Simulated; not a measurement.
# MgNaH (singlet): one geometry, many settings at distance Mg2–H3 = 1.427 Å

Aim: run MgNaH (singlet) at one geometry under a spread of methods and options, and see what each costs and gives.

The runs use an electronic-structure code, Gaussian basis; the settings change from run to run.

42 further runs of the same task are left out: 22 for a known fault of the program, 13 that didn't finish, 7 set aside as unsound or not needed.

## Step 1: The system

The geometry derives from a PBE0/def2-TZVP stationary point (not a proven minimum). One bond is set to the value named and the two fragments are kept rigid.

3 atoms, charge 0, spin multiplicity 1.

Atoms are counted from 1 here; the program's logs count them from 0.

Bond lengths: Na1–Mg2 3.016 Å, Mg2–H3 1.427 Å. Angles: Na1–Mg2–H3 180.0°.

## Step 2: BCCD/6-31G*

Input file in.yaml:

```yaml
crystal:
  periodic: [false, false, false]
  atoms:
    - {symbol: Na, position_ang: [0.000000, 0.000000, 2.486400]}
    - {symbol: Mg, position_ang: [0.000000, 0.000000, -0.529700]}
    - {symbol: H, position_ang: [0.000000, 0.000000, -1.956700]}
basis:
  gaussian: {orbitals: "6-31G*", point_charges: [{charge: -0.50, position_ang: [2.802, -0.116, -0.626]}]}
magnetization: {spin_polarized: false}
hamiltonian: {xc: {name: r2SCAN}}
correlation: {method: bccd, electrons: outside_noble_gas}
```

Launch:

```console
dft run in.yaml --threads 1 --pin off --events-out ev --progress --plain --max-ram 2393MiB
```

Log (excerpt; [...] marks lines left out):

```text
Functional definition: r2SCAN
  name "r2SCAN"
  cite "Furness, Kaplan, Ning, Perdew & Sun, J. Phys. Chem. Lett. 11, 8208 (2020) doi:10.1021/acs.jpclett.0c02405"
  cite "Furness, Kaplan, Ning, Perdew & Sun, J. Phys. Chem. Lett. 11, 9248 (2020) doi:10.1021/acs.jpclett.0c03077"
  parent r2scan
[...]
328 factors; integrals over basis functions are off by at most 7.0e-4 eV
[...]
mean field -9873.32267427 eV, -362.8379159011 hartree, gradient 6.6e-6 eV, S^2 0.000000; 0 other end points of the search recorded, 0 dependent functions left out
10 core orbitals not correlated: weight in the atoms' cores, before any rotation towards them, 1.000 or more for the frozen orbitals, at most 0.000 for the correlated occupied ones
reference -9849.81350928 eV, -361.9739700226 hartree; 2, 2 occupied and 28, 28 virtual orbitals, 328 factors
second order -1.07360146 eV of doubles, -0.04157616 eV of singles
cycle   1  -1.36689045 eV  change   -2.5e-1 eV  update   6.7e-2
[...]
cycle  12  -1.52903444 eV  change    2.8e-7 eV  update   2.7e-6
Total energy: -9851.34254371 eV, -362.0301610017 hartree
```

Run time: 3.4 s. Hardware: 1 thread of Arm Neoverse V1, shared host.

From the report: correlation -1.5290 eV; largest double amplitude 0.10.

## Step 3: BCCD on UHF/def2-SVP

Input file in.yaml:

```yaml
crystal:
  periodic: [false, false, false]
  atoms:
    - {symbol: Na, position_ang: [0.000000, 0.000000, 2.486400]}
    - {symbol: Mg, position_ang: [0.000000, 0.000000, -0.529700]}
    - {symbol: H, position_ang: [0.000000, 0.000000, -1.956700]}
basis:
  gaussian: {orbitals: def2-SVP}
magnetization: {spin_polarized: true, initial_magnetization: 0}
correlation: {method: bccd, electrons: outside_noble_gas}
```

Launched as before.

Log (excerpt; [...] marks lines left out):

```text
Functional definition: HF
  name "HF"
  cite "Fock, Z. Phys. 61, 126 (1930) doi:10.1007/BF01340294"
  parent pbe
[...]
330 factors; integrals over basis functions are off by at most 1.0e-3 eV
[...]
mean field -9846.80092698 eV, -361.8632596650 hartree, gradient 6.3e-7 eV, S^2 0.000000; 8 other end points of the search recorded, 0 dependent functions left out
determinant -9846.80092698 eV, -361.8632596650 hartree, with singles and doubles -9848.51302867 eV, -361.9261782418 hartree
determinant -9844.94771782 eV, -361.7951554848 hartree, with singles and doubles -9846.37643072 eV, -361.8476597154 hartree
determinant -9844.68736458 eV, -361.7855876797 hartree, with singles and doubles -9846.55342444 eV, -361.8541641145 hartree
10 core orbitals not correlated: weight in the atoms' cores, before any rotation towards them, 1.000 or more for the frozen orbitals, at most 0.000 for the correlated occupied ones
reference -9846.80092698 eV, -361.8632596650 hartree; 2, 2 occupied and 26, 26 virtual orbitals, 330 factors
second order -1.19275294 eV of doubles, -0.00000000 eV of singles
cycle   1  -1.68697565 eV  change   -2.9e-2 eV  update   1.8e-2
[...]
cycle  11  -1.69055375 eV  change   -1.5e-7 eV  update   2.9e-6
Total energy: -9848.49148073 eV, -361.9253863695 hartree
```

Wall time 0.93 s (1 thread of Arm Neoverse V1, shared host).

From the report: ⟨S²⟩ of the determinant 0.000 (pure singlet: 0.00); correlation -1.6906 eV; largest double amplitude 0.12.

## Step 4: CISD/STO-3G

Input file in.yaml:

```yaml
crystal:
  periodic: [false, false, false]
  atoms:
    - {symbol: Na, position_ang: [0.000000, 0.000000, 2.486400]}
    - {symbol: Mg, position_ang: [0.000000, 0.000000, -0.529700]}
    - {symbol: H, position_ang: [0.000000, 0.000000, -1.956700]}
basis:
  gaussian: {orbitals: STO-3G, fitting: {mean_field: def2-universal-jkfit}}
correlation: {active_space: {ras: {orbitals: [12, 0, 7], electrons: 24, max_holes: 2, max_particles: 2}, fixed_orbitals: true}}
scf: {lower_state_search: full}
```

Same command.

Log:

```text
Functional definition: HF
  name "HF"
  cite "Fock, Z. Phys. 61, 126 (1930) doi:10.1007/BF01340294"
  parent pbe
  exchange = exact_x
  correlation = 0
242 factors; integrals over basis functions are off by at most 6.5e-3 eV
mean field evaluation 1: about -9720.4186 eV, gradient 1.6e1 eV
mean field evaluation 2: about -9721.9904 eV, gradient 6.1e0 eV
mean field evaluation 4: about -9722.1086 eV, gradient 1.1e-1 eV
mean field -9722.10865784 eV, -357.2809032936 hartree, gradient 5.1e-7 eV, S^2 0.000000; 0 other end points of the search recorded, 0 dependent functions left out
reference -9722.10865784 eV, -357.2809032936 hartree; 12, 12 occupied and 7, 7 virtual orbitals, 242 factors
state -9724.76416092 eV, -357.3784912319 hartree
Total energy: -9724.76416092 eV, -357.3784912319 hartree
```

Run time: 0.63 s. Hardware: 1 thread of Arm Neoverse V1, shared host.

From the report: 2,837 determinants.

## Step 5: BCCD(T)/6-31G*

Input file in.yaml:

```yaml
crystal:
  periodic: [false, false, false]
  atoms:
    - {symbol: Na, position_ang: [0.000000, 0.000000, 2.486400]}
    - {symbol: Mg, position_ang: [0.000000, 0.000000, -0.529700]}
    - {symbol: H, position_ang: [0.000000, 0.000000, -1.956700]}
basis:
  gaussian: {orbitals: "6-31G*"}
magnetization: {spin_polarized: true, initial_magnetization: 0}
hamiltonian: {xc: {name: PBE}}
correlation: {method: bccd_t, electrons: outside_noble_gas}
scf: {lower_state_search: full}
output: {forces: true}
```

The command is unchanged.

Log (excerpt; [...] marks lines left out):

```text
Functional definition: PBE
  name "PBE"
  cite "Perdew, Burke & Ernzerhof, Phys. Rev. Lett. 77, 3865 (1996) doi:10.1103/PhysRevLett.77.3865"
  parent pbe
[...]
328 factors; integrals over basis functions are off by at most 7.0e-4 eV
[...]
mean field -9868.17692710 eV, -362.6488131802 hartree, gradient 3.1e-6 eV, S^2 0.000000; 4 other end points of the search recorded, 0 dependent functions left out
10 core orbitals not correlated: weight in the atoms' cores, before any rotation towards them, 1.000 or more for the frozen orbitals, at most 0.000 for the correlated occupied ones
reference -9849.39927231 eV, -361.9587470948 hartree; 2, 2 occupied and 28, 28 virtual orbitals, 328 factors
second order -1.09647212 eV of doubles, -0.08195234 eV of singles
cycle   1  -1.43273097 eV  change   -2.6e-1 eV  update   6.5e-2
[...]
cycle  13  -1.58680475 eV  change   -2.2e-7 eV  update   5.1e-7
perturbative correction -0.02105301 eV, -0.0007736840 hartree
[...]
Total energy: -9851.00713008 eV, -362.0178347779 hartree
Atom 0 at     0.000000     0.000000     2.486400 Å, force    -0.000000    -0.000000     0.069907 eV/Å
Atom 1 at     0.000000     0.000000    -0.529700 Å, force    -0.000000     0.000000     4.953631 eV/Å
Atom 2 at     0.000000     0.000000    -1.956700 Å, force    -0.000000     0.000000    -5.023538 eV/Å
Dipole moment:     0.000000     0.000000     0.992072 e Å
```

Wall time 4.5 s (1 thread of Arm Neoverse V1, shared host).

From the report: ⟨S²⟩ of the determinant 0.000 (pure singlet: 0.00); correlation -1.6079 eV; largest double amplitude 0.07.

## Step 6: CCSDT(Q)/B on UHF/def2-SVPD

Input file in.yaml:

```yaml
crystal:
  periodic: [false, false, false]
  atoms:
    - {symbol: Na, position_ang: [0.000000, 0.000000, 2.486400]}
    - {symbol: Mg, position_ang: [0.000000, 0.000000, -0.529700]}
    - {symbol: H, position_ang: [0.000000, 0.000000, -1.956700]}
basis:
  gaussian: {orbitals: def2-SVPD}
magnetization: {spin_polarized: true, initial_magnetization: 0}
correlation: {method: ccsdt_q_b, electrons: outside_noble_gas}
output: {forces: true}
```

Launched as before.

Log (excerpt; [...] marks lines left out):

```text
Functional definition: HF
  name "HF"
  cite "Fock, Z. Phys. 61, 126 (1930) doi:10.1007/BF01340294"
  parent pbe
[...]
665 factors; integrals over basis functions are off by at most 2.3e-7 eV
[...]
mean field -9846.81821853 eV, -361.8638951178 hartree, gradient 1.0e-6 eV, S^2 0.000000; 9 other end points of the search recorded, 0 dependent functions left out
determinant -9846.81821853 eV, -361.8638951178 hartree, with singles and doubles -9848.59624146 eV, -361.9292362552 hartree
determinant -9845.02398340 eV, -361.7979581930 hartree, with singles and doubles -9846.43391285 eV, -361.8497721445 hartree
determinant -9844.90544841 eV, -361.7936021126 hartree, with singles and doubles -9846.61786408 eV, -361.8565322275 hartree
determinant -9843.65920593 eV, -361.7478035461 hartree, with singles and doubles -9844.93139405 eV, -361.7945555972 hartree
10 core orbitals not correlated: weight in the atoms' cores, before any rotation towards them, 1.000 or more for the frozen orbitals, at most 0.000 for the correlated occupied ones
reference -9846.81821853 eV, -361.8638951178 hartree; 2, 2 occupied and 35, 35 virtual orbitals, 665 factors
second order -1.23763657 eV of doubles, -0.00000000 eV of singles
cycle   1  -1.56432052 eV  change   -3.3e-1 eV  update   7.1e-2
[...]
cycle  21  -1.77426274 eV  change   -6.1e-9 eV  update   1.5e-8
perturbative correction -0.00065984 eV, -0.0000242486 hartree
[...]
Total energy: -9848.59314111 eV, -361.9291223196 hartree
Atom 0 at     0.000000     0.000000     2.486400 Å, force    -0.000000    -0.000000     0.189729 eV/Å
Atom 1 at     0.000000     0.000000    -0.529700 Å, force     0.000000    -0.000000     4.536435 eV/Å
Atom 2 at     0.000000     0.000000    -1.956700 Å, force     0.000000     0.000000    -4.726164 eV/Å
Dipole moment:    -0.000000    -0.000000     1.122675 e Å
```

It took 32 s on 1 thread of Arm Neoverse V1, shared host; peak memory 0.48 GiB.

From the report: ⟨S²⟩ of the determinant 0.000 (pure singlet: 0.00); correlation -1.7749 eV; T1 0.011; largest double amplitude 0.06.

## Step 7: All runs side by side

| level | correlated | functions | energy (eV) | time |
| --- | --- | --- | --- | --- |
| BCCD/6-31G* (beside a point charge, on r2SCAN orbitals) | outside noble gas | 40 | -9851.3425 | 3.4 s |
| BCCD on UHF/def2-SVP | outside noble gas | 38 | -9848.4915 | 0.93 s |
| CISD/STO-3G | all | 19 | -9724.7642 | 0.63 s |
| BCCD(T)/6-31G* (on PBE orbitals) | outside noble gas | 40 | -9851.0071 | 4.5 s |
| CCSDT(Q)/B on UHF/def2-SVPD | outside noble gas | 47 | -9848.5931 | 32 s |

## Step 8: Summary of results

```
quantity                              value
    runs                                  5
quickest                CISD/STO-3G, 0.63 s
 slowest  CCSDT(Q)/B on UHF/def2-SVPD, 32 s
```

**Reading.** Total energies in different bases, with other cores or another treatment of relativity can't be set against each other. CCSDT(Q)/B on UHF/def2-SVPD took 51 times as long as CISD/STO-3G; the jobs differ in more than the method.
